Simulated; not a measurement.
## Na2Te: computed property card

Na2Te:
```cif
data_Na2Te
_chemical_formula_sum 'Na2 Te1'
_space_group_name_H-M_alt 'P 1'
_space_group_IT_number 1
_cell_length_a 5.14679
_cell_length_b 5.14679
_cell_length_c 5.14679
_cell_angle_alpha 60.000
_cell_angle_beta 60.000
_cell_angle_gamma 60.000
loop_
_space_group_symop_operation_xyz
  'x, y, z'
loop_
_atom_site_label
_atom_site_type_symbol
_atom_site_fract_x
_atom_site_fract_y
_atom_site_fract_z
_atom_site_occupancy
Na1 Na 0.25000 0.25000 0.25000 1
Na2 Na 0.75000 0.75000 0.75000 1
Te1 Te 0.00000 0.00000 0.00000 1
```

Space group Fm-3m (No. 225), anti-fluorite; conventional cell a = b = c = 7.279 Å, α = β = γ = 90.00°.

Method: r²SCAN in a plane-wave PAW code. The cell and atoms are relaxed at this level. Other levels are named where they apply.

### Cell and energy

```json
{
  "volume_per_atom": "32.13 Å³",
  "density": "2.99 g/cm³",
  "Formation energy from the elements (no fitted shifts)": "-1.13 eV/atom"
}
```

### Electronic structure

```json
{
 "band_gap": "2.67 eV (direct)",
 "valence_band_maximum": "at Γ",
 "conduction_band_minimum": "at Γ",
 "electron_effective_mass": "0.24 mₑ (isotropic)",
 "Electron effective mass with spin–orbit coupling": "0.24 mₑ (isotropic)",
 "Hole effective mass, band 1 of 3 at the edge": "1.6 along [100], 18 along [110], 4.1 along [111] (mₑ)",
 "Hole effective mass, band 2 of 3 at the edge": "1.6 along [100], 1.6 along [110], 4.1 along [111] (mₑ)",
 "Hole effective mass, band 3 of 3 at the edge": "0.34 along [100], 0.29 along [110], 0.27 along [111] (mₑ)",
 "Hole effective mass with spin–orbit coupling, band 1 of 2 at the edge": "1.5 along [100], 2.9 along [110], 3.8 along [111] (mₑ)",
 "Hole effective mass with spin–orbit coupling, band 2 of 2 at the edge": "0.41 along [100], 0.36 along [110], 0.35 along [111] (mₑ)",
 "HSE06 gap on the r²SCAN cell": "2.88 eV",
 "Gap with spin–orbit coupling": "2.44 eV"
}
```

### Mechanics

```json
{
 "Bulk modulus (Birch–Murnaghan fit)": "20.7 GPa",
 "Pressure derivative B′": "4.3"
}
```

### Charges

```json
{
  "bader_charges": "Na +0.83, Te -1.65 e"
}
```

Measured values beside these (the calculation is for a static lattice, so differences also hold thermal and zero-point effects unless the basis says static lattice):

| quantity | measured | r²SCAN | basis and source |
|---|---|---|---|
| ΔH_f (eV/atom) | -1.16 | -1.13 | room temperature; 298 K; as given in Amanda Wang, Ryan Kingsbury, Matthew McDermott et al., Scientific Reports (2021), doi:10.1038/s41598-021-94550-5 |

The first step of the workflow began from a Materials Project structure, measured or hypothetical; the Crystallography Open Database files this formula in space group No. 225, but the cells were not matched. Whether it is the stable phase at ambient conditions was not checked. The r²SCAN relaxation kept the symmetry of its start; whether a distortion lowers the energy is not shown. The references are the lowest solids computed at this level, not always the standard phases. Spin–orbit coupling is left out wherever it is not named.

Potentials: the later of the program's two PAW sets.
